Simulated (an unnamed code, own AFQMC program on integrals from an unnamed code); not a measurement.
# AlN+ (quartet): quantum Monte Carlo beside coupled cluster, cc-pVQZ, part 2 of 2

unnamed code, Gaussian basis, and an in-house AFQMC program on its integrals; all values are calculated; cc-pVQZ, frozen cores. The steps go on from the part before.

## 9. CCSDT(Q) on UHF

The input, in.yaml:

```yaml
crystal:
  periodic: [false, false, false]
  atoms:
    - {symbol: Al, position_ang: [0.000000, 0.000000, 0.000000]}
    - {symbol: N, position_ang: [0.000000, 0.000000, 1.789283]}
basis:
  gaussian: {orbitals: cc-pVQZ}
total_charge: 1
magnetization: {spin_polarized: true, initial_magnetization: 3}
correlation: {method: ccsdt_q, electrons: outside_noble_gas}
```

The run is started by

```bash
$ dft run in.yaml --threads 1 --pin off --events-out ev --progress --plain --max-ram 16896MiB --backend cuda --devices 0, --max-vram 18GiB
```

The program printed (excerpt; [...] marks lines left out):

```text
Functional definition: HF
  name "HF"
  cite "Fock, Z. Phys. 61, 126 (1930) doi:10.1007/BF01340294"
  parent pbe
[...]
1299 factors; integrals over basis functions are off by at most 1.8e-7 eV
[...]
mean field -8055.67188826 eV, -296.0404815630 hartree, gradient 1.1e-6 eV, S^2 3.800202; 7 other end points of the search recorded, 0 dependent functions left out
determinant -8055.67188826 eV, -296.0404815630 hartree, with singles and doubles -8060.73956854 eV, -296.2267153782 hartree
determinant -8053.98147309 eV, -295.9783599514 hartree, with singles and doubles -8058.92415723 eV, -296.1600002433 hartree
6 core orbitals not correlated: weight in the atoms' cores, before any rotation towards them, 1.000 or more for the frozen orbitals, at most 0.000 for the correlated occupied ones
reference -8055.67188826 eV, -296.0404815630 hartree; 5, 2 occupied and 103, 106 virtual orbitals, 1299 factors
second order -4.34732575 eV of doubles, -0.00000000 eV of singles
cycle   1  -4.70907415 eV  change   -3.6e-1 eV  update   7.1e-2
[...]
cycle  17  -5.18829779 eV  change    1.2e-7 eV  update   6.7e-7
perturbative correction -0.01066765 eV, -0.0003920290 hartree
Total energy: -8060.87085371 eV, -296.2315400192 hartree
```

It took 13 s on 1 × NVIDIA H100 80GB HBM3 with 1 thread of AMD EPYC 7R13 (Zen 3), shared host; peak host memory 2 GiB.

From the report: ⟨S²⟩ of the determinant 3.800 (pure quartet: 3.75); correlation -5.1990 eV; T1 0.028; largest double amplitude 0.07.

## 10. Phaseless AFQMC, CISD trial on UHF

It reads the integrals that the CCSD(T) run on this determinant wrote.

The run is started by

```bash
$ afqmc ham --method phaseless --trial cisd --walkers 400 --populations 10 --least-time 60 --time-step 0.005 --steps-per-block 50 --equilibration-blocks 28 --max-blocks 4000 --target-error 0.00016 --factor-cut 1e-05 --start spin_pure --seed 8006 --release-times 0.24,0.5,1,1.5 --release-step 0.02 --release-every 3 --taylor-order 6
```

The program printed:

```text
orbitals 108  electrons 5 2  factors 691 of 692
reference energy -296.04048152 Eh
CCSD correlation -0.18229611 Eh in 12 cycles, weight of the determinant in the CISD state 0.9110
energy of the start -296.221558 Eh
 block  time / (1/Eh)  mean weight  energy / Eh
     1     0.250  0.9990  -296.222663
     2     0.500  0.9992  -296.224515
     3     0.750  0.9997  -296.226491
     4     1.000  1.0000  -296.227567
     5     1.250  1.0000  -296.228987
     6     1.500  0.9995  -296.229512
     7     1.750  1.0005  -296.229495
     8     2.000  0.9987  -296.228796
     9     2.250  1.0000  -296.228985
    10     2.500  0.9998  -296.231030
    15     3.750  0.9994  -296.230832
    22     5.500  0.9996  -296.230786
    29     7.250  1.0001  -296.232382
    36     9.000  0.9993  -296.231554
    43    10.750  0.9986  -296.229674
    50    12.500  1.0001  -296.231300
    57    14.250  1.0008  -296.230811
    64    16.000  1.0001  -296.231144
    71    17.750  0.9993  -296.230419
    78    19.500  1.0000  -296.230274
    85    21.250  1.0012  -296.230689
    92    23.000  0.9995  -296.231845
    99    24.750  0.9999  -296.230563
   106    26.500  0.9991  -296.231389
   113    28.250  0.9999  -296.233288
   120    30.000  1.0001  -296.229488
   127    31.750  0.9997  -296.232942
   134    33.500  0.9995  -296.230906
   141    35.250  1.0005  -296.229202
   148    37.000  1.0004  -296.229281
   155    38.750  1.0004  -296.230505
   162    40.500  1.0006  -296.230088
   169    42.250  1.0002  -296.231446
   176    44.000  1.0006  -296.232521
   183    45.750  1.0002  -296.230283
   190    47.500  0.9995  -296.230671
   197    49.250  0.9996  -296.231084
   204    51.000  1.0010  -296.229916
   211    52.750  0.9979  -296.232099
   218    54.500  0.9999  -296.229614
   225    56.250  0.9996  -296.231007
   232    58.000  0.9998  -296.231254
   239    59.750  1.0004  -296.230033
   246    61.500  0.9995  -296.230705
   253    63.250  1.0013  -296.231396
   260    65.000  1.0003  -296.230886
   267    66.750  1.0008  -296.229927
   274    68.500  1.0000  -296.230845
   281    70.250  1.0027  -296.231224
   288    72.000  0.9998  -296.231451
   295    73.750  1.0000  -296.229927
error from the spread of 10 populations
released: time / (1/Eh)  energy / Eh  error  mean overlap
  0.24  -296.230807  0.000102  1.0002
  0.50  -296.231060  0.000110  1.0009
  1.00  -296.231225  0.000091  0.9976
  1.50  -296.231474  0.000130  0.9917
energy -296.230774 +/- 0.000156 Eh
```

Hardware: 1 × NVIDIA H100 80GB HBM3 with 2 threads of AMD EPYC 7R13 (Zen 3), shared host.

Energy -8060.8500 ± 0.0042 eV. Caveats: constraint bias not in the error.

## 11. Phaseless AFQMC, single-determinant trial on UHF

It reads the integrals that the CCSD(T) run on this determinant wrote.

The run is started by

```bash
$ afqmc ham --method phaseless --trial hf --walkers 400 --populations 10 --least-time 40 --time-step 0.005 --steps-per-block 20 --equilibration-blocks 112 --max-blocks 4000 --target-error 0.0008 --factor-cut 1e-05 --start spin_pure --seed 3887 --taylor-order 6
```

The program printed:

```text
orbitals 108  electrons 5 2  factors 691 of 692
reference energy -296.04048152 Eh
CCSD correlation -0.18229611 Eh in 12 cycles, weight of the determinant in the CISD state 0.9110
energy of the start -296.041279 Eh
 block  time / (1/Eh)  mean weight  energy / Eh
     1     0.100  1.0014  -296.098385
     2     0.200  1.0000  -296.130565
     3     0.300  1.0014  -296.152906
     4     0.400  1.0010  -296.165181
     5     0.500  1.0005  -296.172723
     6     0.600  1.0002  -296.178834
     7     0.700  1.0017  -296.189593
     8     0.800  1.0010  -296.196427
     9     0.900  0.9997  -296.199152
    10     1.000  0.9998  -296.207075
    19     1.900  1.0009  -296.227665
    37     3.700  1.0007  -296.221132
    55     5.500  1.0009  -296.224309
    73     7.300  1.0013  -296.244720
    91     9.100  1.0001  -296.228604
   109    10.900  0.9988  -296.222730
   127    12.700  0.9998  -296.236071
   145    14.500  0.9992  -296.215029
   163    16.300  0.9999  -296.224693
   181    18.100  0.9997  -296.223972
   199    19.900  0.9995  -296.220945
   217    21.700  0.9979  -296.224563
   235    23.500  1.0011  -296.219122
   253    25.300  0.9992  -296.238009
   271    27.100  1.0007  -296.207528
   289    28.900  0.9990  -296.244406
   307    30.700  1.0003  -296.230168
   325    32.500  1.0000  -296.223672
   343    34.300  1.0021  -296.227882
   361    36.100  0.9998  -296.228276
   379    37.900  1.0000  -296.212887
   397    39.700  0.9999  -296.217876
   415    41.500  1.0021  -296.221615
   433    43.300  0.9994  -296.221495
   451    45.100  1.0016  -296.231743
   469    46.900  0.9994  -296.226719
   487    48.700  0.9986  -296.220644
   505    50.500  1.0002  -296.224950
   523    52.300  0.9989  -296.235738
   541    54.100  1.0000  -296.221335
   559    55.900  1.0015  -296.228630
   577    57.700  1.0000  -296.237564
   595    59.500  0.9999  -296.232891
   613    61.300  1.0010  -296.246056
   631    63.100  1.0009  -296.224182
   649    64.900  0.9998  -296.215498
   667    66.700  1.0005  -296.228877
   685    68.500  1.0006  -296.227488
   703    70.300  1.0000  -296.221179
   721    72.100  0.9990  -296.218258
error from the spread of 10 populations
energy -296.225882 +/- 0.000785 Eh
```

Hardware: 1 × NVIDIA H100 80GB HBM3 with 2 threads of AMD EPYC 7R13 (Zen 3), shared host.

Energy -8060.7169 ± 0.0214 eV. Caveats: constraint bias not in the error.

## 12. Free-projection AFQMC, CISD trial on UHF

It reads the integrals that the CCSD(T) run on this determinant wrote.

The run is started by

```bash
$ afqmc ham --method free --trial cisd --walkers 400 --time-step 0.03 --max-blocks 4000 --target-error 0.00032 --factor-cut 1e-05 --seed 9983 --times 0,0.3,0.6,1.2,1.8,2.4,3.6,4.8,6 --taylor-order 8
```

The program printed:

```text
orbitals 108  electrons 5 2  factors 691 of 692
reference energy -296.04048152 Eh
CCSD correlation -0.18229611 Eh in 12 cycles, weight of the determinant in the CISD state 0.9110
repeat  energy at the last time / Eh  error
    10  -296.231615  0.000785
    20  -296.232481  0.000657
    30  -296.232339  0.000500
    40  -296.232134  0.000464
    50  -296.231576  0.000460
    60  -296.231705  0.000424
    70  -296.231846  0.000403
    80  -296.231763  0.000368
    90  -296.231864  0.000358
   100  -296.231898  0.000335
   110  -296.231835  0.000315
time / (1/Eh)  energy / Eh  error  mean overlap
  0.00  -296.222812  0.000026  1.0982
  0.30  -296.228435  0.000046  1.0931
  0.60  -296.229745  0.000063  1.0940
  1.20  -296.230784  0.000081  1.0865
  1.80  -296.231216  0.000095  1.0783
  2.40  -296.231124  0.000109  1.0796
  3.60  -296.231404  0.000144  1.0746
  4.80  -296.231858  0.000217  1.0466
  6.00  -296.231851  0.000313  1.0173
energy -296.231851 +/- 0.000313 Eh
```

Hardware: 1 × NVIDIA H100 80GB HBM3 with 2 threads of AMD EPYC 7R13 (Zen 3), shared host.

Energy -8060.8793 ± 0.0085 eV. Caveats: remainder of the start not in the error.

## 13. All levels side by side

On the UHF determinant, counted from CCSDT(Q) (a yardstick, not exact):

```csv
level,energy (eV),from CCSDT(Q) (kJ/mol),statistical error (kJ/mol)
HF,-8055.6719,+501.6,
MP2,-8060.0192,+82.2,
CCSD,-8060.6324,+23.0,
CCSD(T),-8060.8323,+3.7,
CCSDT(Q),-8060.8709,0.0,
"Phaseless AFQMC, CISD trial, step 0.005, 400 walkers",-8060.8500,+2.0,0.4
"Phaseless AFQMC, single-determinant trial, step 0.005, 400 walkers",-8060.7169,+14.9,2.1
"Free-projection AFQMC, CISD trial, step 0.03, 400 walkers",-8060.8793,-0.8,0.8
```

The functionals' totals stand on their own zeros and serve differences with other points: PBE -8069.758 eV; r2SCAN -8073.678 eV; PBE0 -8070.398 eV; B3LYP -8075.813 eV; wB97M-V -8074.540 eV; B2PLYP -8071.145 eV.

## 14. What came out

What follows sums up all 2 parts.

| quantity | value |
| --- | --- |
| CCSD(T) on UHF from CCSDT(Q) | +3.7 kJ/mol |
| Phaseless AFQMC, CISD trial on UHF from CCSDT(Q) | +2.0 ± 0.4 kJ/mol |
| Phaseless AFQMC, single-determinant trial on UHF from CCSDT(Q) | +14.9 ± 2.1 kJ/mol |
| Free-projection AFQMC, CISD trial on UHF from CCSDT(Q) | -0.8 ± 0.8 kJ/mol |

On UHF the phaseless walk with the CISD trial lies +2.0 kJ/mol from CCSDT(Q), 5 times its error bar. A single-determinant trial moves the result by +12.8 kJ/mol. Free projection has no constraint; at the last time it gives -0.8 ± 0.8 kJ/mol, and from a start that isn't spin pure other spins can mix in. Error bars are statistical and leave out the constraint, the time step and what remains of the start.
